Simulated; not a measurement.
**CH₅Al (singlet): correlated methods under varied settings at a displaced geometry (v2)**

What do other methods and options give for CH₅Al (singlet) at this geometry, and how long do they take?

Method: the settings change from run to run; program: unnamed code, Gaussian basis.

18 further runs of the same task are left out: 9 that didn't finish, 9 set aside as unsound or not needed.

### Step 1. The system

The geometry is a PBE0/def2-TZVP stationary point (not a proven minimum) with its atoms shifted at random (size 0.100 Å).

7 atoms, charge 0, spin multiplicity 1.

Atoms are counted from 1 here; the program's logs count them from 0.

Bond lengths: Al1–C2 1.946 Å, Al1–H3 1.574 Å, Al1–H4 1.669 Å, C2–H5 1.229 Å, C2–H6 0.939 Å, C2–H7 1.104 Å. Angles: C2–Al1–H3 119.6°, C2–Al1–H4 120.8°, H3–Al1–H4 118.9°, Al1–C2–H5 114.8°, Al1–C2–H6 123.5°, Al1–C2–H7 108.6°, H5–C2–H6 104.8°, H5–C2–H7 97.8°, H6–C2–H7 103.9°.

### Step 2. BCCD(T) on UHF/def2-SVP

in.yaml

```yaml
crystal:
  periodic: [false, false, false]
  atoms:
    - {symbol: Al, position_ang: [0.051589, 0.006767, 0.656884]}
    - {symbol: C, position_ang: [-0.113285, 0.008338, -1.282337]}
    - {symbol: H, position_ang: [-0.036664, 1.366615, 1.444638]}
    - {symbol: H, position_ang: [0.046444, -1.425374, 1.514709]}
    - {symbol: H, position_ang: [-0.056615, -1.102396, -1.804788]}
    - {symbol: H, position_ang: [-0.798026, 0.455173, -1.744150]}
    - {symbol: H, position_ang: [0.813781, 0.425482, -1.714090]}
basis:
  gaussian: {orbitals: def2-SVP}
magnetization: {spin_polarized: true, initial_magnetization: 0}
correlation: {method: bccd_t, electrons: valence, diis_vectors: 12}
```

Launch:

```bash
> dft run in.yaml --threads 1 --pin off --events-out ev --progress --plain --max-ram 2393MiB
```

The log of the run:

```text
Functional definition: HF
  name "HF"
  cite "Fock, Z. Phys. 61, 126 (1930) doi:10.1007/BF01340294"
  parent pbe
  exchange = exact_x
  correlation = 0
563 factors; integrals over basis functions are off by at most 1.2e-3 eV
mean field evaluation 1: about -7686.6073 eV, gradient 1.7e1 eV
mean field evaluation 2: about -7686.6097 eV, gradient 1.7e1 eV
mean field evaluation 4: about -7688.2651 eV, gradient 1.3e0 eV
mean field evaluation 8: about -7688.2823 eV, gradient 1.4e-5 eV
mean field evaluation 16: about -7688.2800 eV, gradient 3.0e-2 eV
mean field -7688.28227655 eV, -282.5391623585 hartree, gradient 1.1e-6 eV, S^2 0.000000; 0 other end points of the search recorded, 0 dependent functions left out
6 core orbitals not correlated: weight in the atoms' cores, before any rotation towards them, 1.000 or more for the frozen orbitals, at most 0.000 for the correlated occupied ones
reference -7688.28227655 eV, -282.5391623585 hartree; 6, 6 occupied and 45, 45 virtual orbitals, 563 factors
second order -5.95466927 eV of doubles, -0.00000000 eV of singles
cycle   1  -6.64614180 eV  change   -6.9e-1 eV  update   6.0e-2
cycle   2  -6.88616474 eV  change   -2.4e-1 eV  update   2.0e-2
cycle   3  -6.90704346 eV  change   -2.1e-2 eV  update   5.8e-3
cycle   4  -6.90642912 eV  change    6.1e-4 eV  update   1.9e-3
cycle   5  -6.90572019 eV  change    7.1e-4 eV  update   4.5e-4
cycle   6  -6.90566031 eV  change    6.0e-5 eV  update   1.4e-4
cycle   7  -6.90564271 eV  change    1.8e-5 eV  update   3.9e-5
cycle   8  -6.90564585 eV  change   -3.1e-6 eV  update   1.3e-5
perturbative correction -0.16458301 eV, -0.0060483141 hartree
Total energy: -7695.35250542 eV, -282.7989884768 hartree
```

Wall time 1.8 s (1 thread of Arm Neoverse V2, shared host).

From the report: ⟨S²⟩ of the determinant 0.000 (pure singlet: 0.00); correlation -7.0702 eV; largest double amplitude 0.03.

### Step 3. BCCD(T) on UHF/STO-3G

in.yaml, as its differences from that of step 2:

```diff
@@ -11,4 +11,7 @@
 basis:
-  gaussian: {orbitals: def2-SVP}
+  gaussian: {orbitals: STO-3G}
 magnetization: {spin_polarized: true, initial_magnetization: 0}
-correlation: {method: bccd_t, electrons: valence, diis_vectors: 12}
+correlation: {method: bccd_t, electrons: all, diis_vectors: 2}
+accuracy: high
+scf: {lower_state_search: light}
+output: {forces: true}
```

The command is unchanged.

The log of the run, cut to the lines that bear on the results:

```text
Functional definition: HF
  name "HF"
  cite "Fock, Z. Phys. 61, 126 (1930) doi:10.1007/BF01340294"
  parent pbe
[...]
335 factors; integrals over basis functions are off by at most 2.6e-9 eV
[...]
mean field -7599.26325013 eV, -279.2677734765 hartree, gradient 5.3e-8 eV, S^2 0.000000; 0 other end points of the search recorded, 0 dependent functions left out
reference -7599.26325013 eV, -279.2677734765 hartree; 12, 12 occupied and 7, 7 virtual orbitals, 335 factors
second order -2.59970002 eV of doubles, -0.00000000 eV of singles
cycle   1  -3.18776908 eV  change   -5.9e-1 eV  update   6.2e-2
[...]
cycle  20  -3.51110652 eV  change   6.6e-10 eV  update   2.5e-9
perturbative correction -0.03317406 eV, -0.0012191241 hartree
[...]
Total energy: -7602.80753071 eV, -279.3980233854 hartree
Atom 0 at     0.051589     0.006767     0.656884 Å, force    -1.003200    -1.201176     1.533622 eV/Å
Atom 1 at    -0.113285     0.008338    -1.282337 Å, force     8.788480    -8.396705     3.258519 eV/Å
Atom 2 at    -0.036664     1.366615     1.444638 Å, force     0.277742    -1.211967    -0.765651 eV/Å
Atom 3 at     0.046444    -1.425374     1.514709 Å, force     0.213239     2.426909    -1.524302 eV/Å
Atom 4 at    -0.056615    -1.102396    -1.804788 Å, force    -0.529560     2.772211     1.856618 eV/Å
Atom 5 at    -0.798026     0.455173    -1.744150 Å, force    -8.156588     5.129474    -4.504200 eV/Å
Atom 6 at     0.813781     0.425482    -1.714090 Å, force     0.409886     0.481253     0.145393 eV/Å
Dipole moment:     0.101912     0.033612     0.020881 e Å
```

Run time: 1.3 s. Hardware: 1 thread of Arm Neoverse V2, shared host.

From the report: ⟨S²⟩ of the determinant 0.000 (pure singlet: 0.00); correlation -3.5443 eV; largest double amplitude 0.08.

### Step 4. MP2 on UHF/cc-pVDZ

in.yaml, as its differences from that of step 3:

```diff
@@ -11,7 +11,5 @@
 basis:
-  gaussian: {orbitals: STO-3G}
+  gaussian: {orbitals: cc-pVDZ}
 magnetization: {spin_polarized: true, initial_magnetization: 0}
-correlation: {method: bccd_t, electrons: all, diis_vectors: 2}
-accuracy: high
-scf: {lower_state_search: light}
+correlation: {method: mp2, electrons: outside_noble_gas}
 output: {forces: true}
```

Launched as before.

The log of the run, cut to the lines that bear on the results:

```text
Functional definition: HF
  name "HF"
  cite "Fock, Z. Phys. 61, 126 (1930) doi:10.1007/BF01340294"
  parent pbe
[...]
525 factors; integrals over basis functions are off by at most 1.3e-3 eV
[...]
mean field -7691.12213087 eV, -282.6435250796 hartree, gradient 1.9e-6 eV, S^2 0.000000; 0 other end points of the search recorded, 0 dependent functions left out
6 core orbitals not correlated: weight in the atoms' cores, before any rotation towards them, 1.000 or more for the frozen orbitals, at most 0.000 for the correlated occupied ones
reference -7691.12213087 eV, -282.6435250796 hartree; 6, 6 occupied and 45, 45 virtual orbitals, 525 factors
second order -6.00293556 eV of doubles, -0.00000000 eV of singles
[...]
Total energy: -7697.12506643 eV, -282.8641288925 hartree
Atom 0 at     0.051589     0.006767     0.656884 Å, force    -0.624206    -0.988234     0.650010 eV/Å
Atom 1 at    -0.113285     0.008338    -1.282337 Å, force     7.227051    -7.183639     2.057908 eV/Å
Atom 2 at    -0.036664     1.366615     1.444638 Å, force     0.164657     0.174990     0.121943 eV/Å
Atom 3 at     0.046444    -1.425374     1.514709 Å, force     0.192931     0.811332    -0.479338 eV/Å
Atom 4 at    -0.056615    -1.102396    -1.804788 Å, force    -0.331216     2.404711     1.555128 eV/Å
Atom 5 at    -0.798026     0.455173    -1.744150 Å, force    -6.944196     4.469579    -4.041966 eV/Å
Atom 6 at     0.813781     0.425482    -1.714090 Å, force     0.314979     0.311261     0.136315 eV/Å
Dipole moment:     0.095216     0.048547    -0.174491 e Å
```

Wall time 0.72 s (1 thread of Arm Neoverse V2, shared host).

From the report: ⟨S²⟩ of the determinant 0.000 (pure singlet: 0.00).

### Step 5. HF/6-31G*

in.yaml, as its differences from that of step 4:

```diff
@@ -11,5 +11,5 @@
 basis:
-  gaussian: {orbitals: cc-pVDZ}
+  gaussian: {orbitals: "6-31G*"}
 magnetization: {spin_polarized: true, initial_magnetization: 0}
-correlation: {method: mp2, electrons: outside_noble_gas}
-output: {forces: true}
+hamiltonian: {xc: hf}
+output: {orbitals: {seedname: orbitals}}
```

The command is unchanged.

The log of the run:

```text
Functional definition: HF
  name "HF"
  cite "Fock, Z. Phys. 61, 126 (1930) doi:10.1007/BF01340294"
  parent pbe
  exchange = exact_x
  correlation = 0
468 factors; integrals over basis functions are off by at most 8.4e-4 eV
mean field evaluation 1: about -7689.2246 eV, gradient 1.6e1 eV
mean field evaluation 2: about -7689.2426 eV, gradient 1.6e1 eV
mean field evaluation 4: about -7690.6711 eV, gradient 1.3e0 eV
mean field evaluation 8: about -7690.6874 eV, gradient 3.8e-4 eV
mean field -7690.68735405 eV, -282.6275473264 hartree, gradient 2.6e-5 eV, S^2 0.000000; 0 other end points of the search recorded, 0 dependent functions left out
reference -7690.68735405 eV, -282.6275473264 hartree; 12, 12 occupied and 32, 32 virtual orbitals, 468 factors
Total energy: -7690.68735405 eV, -282.6275473264 hartree
```

Wall time 0.21 s (1 thread of Arm Neoverse V2, shared host).

From the report: ⟨S²⟩ of the determinant 0.000 (pure singlet: 0.00).

### Step 6. BCCD(T)/cc-pVDZ

in.yaml, as its differences from that of step 5:

```diff
@@ -11,5 +11,6 @@
 basis:
-  gaussian: {orbitals: "6-31G*"}
+  gaussian: {orbitals: cc-pVDZ}
 magnetization: {spin_polarized: true, initial_magnetization: 0}
-hamiltonian: {xc: hf}
-output: {orbitals: {seedname: orbitals}}
+hamiltonian: {xc: {name: PBE0}}
+correlation: {method: bccd_t, electrons: outside_noble_gas}
+scf: {lower_state_search: off}
```

Same command.

The log of the run, cut to the lines that bear on the results:

```text
Functional definition: PBE0
  name "PBE0"
  cite "Adamo & Barone, J. Chem. Phys. 110, 6158 (1999) doi:10.1063/1.478522"
  cite "Perdew, Burke & Ernzerhof, Phys. Rev. Lett. 77, 3865 (1996) doi:10.1103/PhysRevLett.77.3865"
  parent pbe
[...]
525 factors; integrals over basis functions are off by at most 1.3e-3 eV
[...]
mean field -7709.32595725 eV, -283.3125033600 hartree, gradient 1.9e-6 eV, S^2 0.000000; 0 other end points of the search recorded, 0 dependent functions left out
6 core orbitals not correlated: weight in the atoms' cores, before any rotation towards them, 1.000 or more for the frozen orbitals, at most 0.000 for the correlated occupied ones
reference -7690.89114449 eV, -282.6350364867 hartree; 6, 6 occupied and 45, 45 virtual orbitals, 525 factors
second order -6.16359819 eV of doubles, -0.14240894 eV of singles
cycle   1  -6.91954878 eV  change   -6.2e-1 eV  update   5.8e-2
[...]
cycle   8  -7.17551686 eV  change   -3.9e-6 eV  update   1.3e-5
perturbative correction -0.16443274 eV, -0.0060427918 hartree
Total energy: -7698.23109409 eV, -282.9047746592 hartree
Checks for a lower state left out: stability, starts, cluster_reference, orbital_swaps, neighbouring_geometries, increment
```

It took 2.4 s on 1 thread of Arm Neoverse V2, shared host.

From the report: ⟨S²⟩ of the determinant 0.000 (pure singlet: 0.00); correlation -7.3399 eV; largest double amplitude 0.04.

### Step 7. MP2 on UHF/6-31G*

in.yaml, as its differences from that of step 6:

```diff
@@ -11,6 +11,5 @@
 basis:
-  gaussian: {orbitals: cc-pVDZ}
+  gaussian: {orbitals: "6-31G*"}
 magnetization: {spin_polarized: true, initial_magnetization: 0}
-hamiltonian: {xc: {name: PBE0}}
-correlation: {method: bccd_t, electrons: outside_noble_gas}
-scf: {lower_state_search: off}
+correlation: {method: mp2, electrons: outside_noble_gas}
+accuracy: high
```

Same command.

The log of the run:

```text
Functional definition: HF
  name "HF"
  cite "Fock, Z. Phys. 61, 126 (1930) doi:10.1007/BF01340294"
  parent pbe
  exchange = exact_x
  correlation = 0
980 factors; integrals over basis functions are off by at most 3.9e-9 eV
mean field evaluation 1: about -7689.2155 eV, gradient 1.6e1 eV
mean field evaluation 2: about -7689.2402 eV, gradient 1.6e1 eV
mean field evaluation 4: about -7690.6712 eV, gradient 1.3e0 eV
mean field evaluation 8: about -7690.6874 eV, gradient 3.9e-4 eV
mean field -7690.68736911 eV, -282.6275478798 hartree, gradient 2.0e-8 eV, S^2 0.000000; 0 other end points of the search recorded, 0 dependent functions left out
6 core orbitals not correlated: weight in the atoms' cores, before any rotation towards them, 1.000 or more for the frozen orbitals, at most 0.000 for the correlated occupied ones
reference -7690.68736911 eV, -282.6275478798 hartree; 6, 6 occupied and 32, 32 virtual orbitals, 980 factors
second order -5.03508081 eV of doubles, -0.00000000 eV of singles
Total energy: -7695.72244992 eV, -282.8125836865 hartree
```

Run time: 0.48 s. Hardware: 1 thread of Arm Neoverse V2, shared host.

From the report: ⟨S²⟩ of the determinant 0.000 (pure singlet: 0.00).

### Step 8. CCSD(T)/cc-pVDZ

in.yaml, as its differences from that of step 7:

```diff
@@ -11,5 +11,6 @@
 basis:
-  gaussian: {orbitals: "6-31G*"}
+  gaussian: {orbitals: cc-pVDZ}
 magnetization: {spin_polarized: true, initial_magnetization: 0}
-correlation: {method: mp2, electrons: outside_noble_gas}
-accuracy: high
+hamiltonian: {xc: {name: PBE}}
+correlation: {method: ccsd_t, electrons: valence}
+output: {forces: true}
```

Launched as before.

The log of the run, cut to the lines that bear on the results:

```text
Functional definition: PBE
  name "PBE"
  cite "Perdew, Burke & Ernzerhof, Phys. Rev. Lett. 77, 3865 (1996) doi:10.1103/PhysRevLett.77.3865"
  parent pbe
[...]
525 factors; integrals over basis functions are off by at most 1.3e-3 eV
[...]
mean field -7708.25396512 eV, -283.2731083760 hartree, gradient 3.1e-6 eV, S^2 0.000000; 0 other end points of the search recorded, 0 dependent functions left out
6 core orbitals not correlated: weight in the atoms' cores, before any rotation towards them, 1.000 or more for the frozen orbitals, at most 0.000 for the correlated occupied ones
reference -7690.69176181 eV, -282.6277093086 hartree; 6, 6 occupied and 45, 45 virtual orbitals, 525 factors
second order -6.22968803 eV of doubles, -0.25680660 eV of singles
cycle   1  -7.06344574 eV  change   -5.8e-1 eV  update   5.7e-2
[...]
cycle   9  -7.31975222 eV  change    6.2e-7 eV  update   3.5e-6
perturbative correction -0.17383818 eV, -0.0063884354 hartree
[...]
Total energy: -7698.18535221 eV, -282.9030936764 hartree
Atom 0 at     0.051589     0.006767     0.656884 Å, force    -0.598903    -0.969209     0.680867 eV/Å
Atom 1 at    -0.113285     0.008338    -1.282337 Å, force     7.143508    -7.076051     2.158088 eV/Å
Atom 2 at    -0.036664     1.366615     1.444638 Å, force     0.157435     0.217021     0.142911 eV/Å
Atom 3 at     0.046444    -1.425374     1.514709 Å, force     0.187912     0.748464    -0.444204 eV/Å
Atom 4 at    -0.056615    -1.102396    -1.804788 Å, force    -0.325058     2.211861     1.464060 eV/Å
Atom 5 at    -0.798026     0.455173    -1.744150 Å, force    -7.004588     4.500952    -4.084205 eV/Å
Atom 6 at     0.813781     0.425482    -1.714090 Å, force     0.439695     0.366963     0.082483 eV/Å
Dipole moment:     0.088869     0.051155    -0.167834 e Å
```

Wall time 8 s (1 thread of Arm Neoverse V2, shared host).

From the report: ⟨S²⟩ of the determinant 0.000 (pure singlet: 0.00); correlation -7.4936 eV; T1 0.019; largest double amplitude 0.04. The orbitals are Kohn-Sham ones, so correlation energy and T1 don't compare with those on Hartree-Fock orbitals.

### Step 9. BCCD(T) on UHF/STO-3G

in.yaml, as its differences from that of step 8:

```diff
@@ -11,6 +11,7 @@
 basis:
-  gaussian: {orbitals: cc-pVDZ}
+  gaussian: {orbitals: STO-3G}
 magnetization: {spin_polarized: true, initial_magnetization: 0}
-hamiltonian: {xc: {name: PBE}}
-correlation: {method: ccsd_t, electrons: valence}
+correlation: {method: bccd_t, electrons: valence}
+accuracy: high
+scf: {lower_state_search: full}
 output: {forces: true}
```

The command is unchanged.

The log of the run, cut to the lines that bear on the results:

```text
Functional definition: HF
  name "HF"
  cite "Fock, Z. Phys. 61, 126 (1930) doi:10.1007/BF01340294"
  parent pbe
[...]
335 factors; integrals over basis functions are off by at most 2.6e-9 eV
[...]
mean field -7599.26325013 eV, -279.2677734765 hartree, gradient 5.3e-8 eV, S^2 0.000000; 0 other end points of the search recorded, 0 dependent functions left out
6 core orbitals not correlated: weight in the atoms' cores, before any rotation towards them, 0.999 or more for the frozen orbitals, at most 0.000 for the correlated occupied ones
reference -7599.26325013 eV, -279.2677734765 hartree; 6, 6 occupied and 7, 7 virtual orbitals, 335 factors
second order -2.37474578 eV of doubles, -0.00000000 eV of singles
cycle   1  -2.97663498 eV  change   -6.0e-1 eV  update   6.2e-2
[...]
cycle  19  -3.30015746 eV  change  -5.6e-10 eV  update  5.2e-10
perturbative correction -0.02405437 eV, -0.0008839816 hartree
[...]
Total energy: -7602.58746195 eV, -279.3899360078 hartree
Atom 0 at     0.051589     0.006767     0.656884 Å, force    -1.002381    -1.195648     1.541698 eV/Å
Atom 1 at    -0.113285     0.008338    -1.282337 Å, force     8.787016    -8.396994     3.247029 eV/Å
Atom 2 at    -0.036664     1.366615     1.444638 Å, force     0.277602    -1.209766    -0.764004 eV/Å
Atom 3 at     0.046444    -1.425374     1.514709 Å, force     0.213291     2.419426    -1.519539 eV/Å
Atom 4 at    -0.056615    -1.102396    -1.804788 Å, force    -0.529319     2.768263     1.855359 eV/Å
Atom 5 at    -0.798026     0.455173    -1.744150 Å, force    -8.160269     5.131831    -4.504561 eV/Å
Atom 6 at     0.813781     0.425482    -1.714090 Å, force     0.414060     0.482888     0.144019 eV/Å
Dipole moment:     0.101821     0.033495     0.020830 e Å
```

Run time: 0.6 s. Hardware: 1 thread of Arm Neoverse V2, shared host.

From the report: ⟨S²⟩ of the determinant 0.000 (pure singlet: 0.00); correlation -3.3242 eV; largest double amplitude 0.08.

### Step 10. CCSD(T) on UHF/cc-pVDZ

in.yaml, as its differences from that of step 9:

```diff
@@ -11,7 +11,5 @@
 basis:
-  gaussian: {orbitals: STO-3G}
+  gaussian: {orbitals: cc-pVDZ}
 magnetization: {spin_polarized: true, initial_magnetization: 0}
-correlation: {method: bccd_t, electrons: valence}
+correlation: {method: ccsd_t, electrons: outside_noble_gas}
 accuracy: high
-scf: {lower_state_search: full}
-output: {forces: true}
```

Same command.

The log of the run, cut to the lines that bear on the results:

```text
Functional definition: HF
  name "HF"
  cite "Fock, Z. Phys. 61, 126 (1930) doi:10.1007/BF01340294"
  parent pbe
[...]
1317 factors; integrals over basis functions are off by at most 3.4e-9 eV
[...]
mean field -7691.12219602 eV, -282.6435274740 hartree, gradient 1.1e-8 eV, S^2 0.000000; 0 other end points of the search recorded, 0 dependent functions left out
6 core orbitals not correlated: weight in the atoms' cores, before any rotation towards them, 1.000 or more for the frozen orbitals, at most 0.000 for the correlated occupied ones
reference -7691.12219602 eV, -282.6435274740 hartree; 6, 6 occupied and 45, 45 virtual orbitals, 1317 factors
second order -6.00298799 eV of doubles, -0.00000000 eV of singles
cycle   1  -6.71835579 eV  change   -7.2e-1 eV  update   6.1e-2
[...]
cycle  20  -6.99787153 eV  change  -1.8e-10 eV  update  4.7e-10
perturbative correction -0.15839637 eV, -0.0058209591 hartree
Total energy: -7698.27846392 eV, -282.9065154686 hartree
```

Wall time 4.6 s (1 thread of Arm Neoverse V2, shared host); peak memory 0.3 GiB.

From the report: ⟨S²⟩ of the determinant 0.000 (pure singlet: 0.00); correlation -7.1563 eV; T1 0.009; largest double amplitude 0.04.

### Step 11. The runs in one table

Where basis and cores are those of an earlier RCCSDT(Q)/cc-pVDZ run (-7698.3065 eV), and the state is the same kind, the miss against it is given.

| level | correlated | functions | energy (eV) | from RCCSDT(Q) (meV) | time |
| --- | --- | --- | --- | --- | --- |
| BCCD(T) on UHF/def2-SVP | valence | 57 | -7695.3525 |  | 1.8 s |
| BCCD(T) on UHF/STO-3G | all | 19 | -7602.8075 |  | 1.3 s |
| MP2 on UHF/cc-pVDZ | outside noble gas | 57 | -7697.1251 | 1181.4 | 0.72 s |
| HF/6-31G* |  | 44 | -7690.6874 |  | 0.21 s |
| BCCD(T)/cc-pVDZ (on PBE0 orbitals) | outside noble gas | 57 | -7698.2311 | 75.4 | 2.4 s |
| MP2 on UHF/6-31G* | outside noble gas | 44 | -7695.7224 |  | 0.48 s |
| CCSD(T)/cc-pVDZ (on PBE orbitals) | valence | 57 | -7698.1854 | 121.1 | 8 s |
| BCCD(T) on UHF/STO-3G | valence | 19 | -7602.5875 |  | 0.6 s |
| CCSD(T) on UHF/cc-pVDZ | outside noble gas | 57 | -7698.2785 | 28.0 | 4.6 s |

### Step 12. Outcome

| quantity | value |
| --- | --- |
| runs | 9 |
| quickest | HF/6-31G*, 0.21 s |
| slowest | CCSD(T)/cc-pVDZ (on PBE orbitals), 8 s |

Total energies in different bases, with other cores or another treatment of relativity can't be set against each other. CCSD(T)/cc-pVDZ (on PBE orbitals) took 38 times as long as HF/6-31G*; the jobs differ in more than the method. Among the correlated runs with a miss given, it spans +28 to +1181 meV. Cores frozen from Kohn-Sham orbitals shift the total energy.
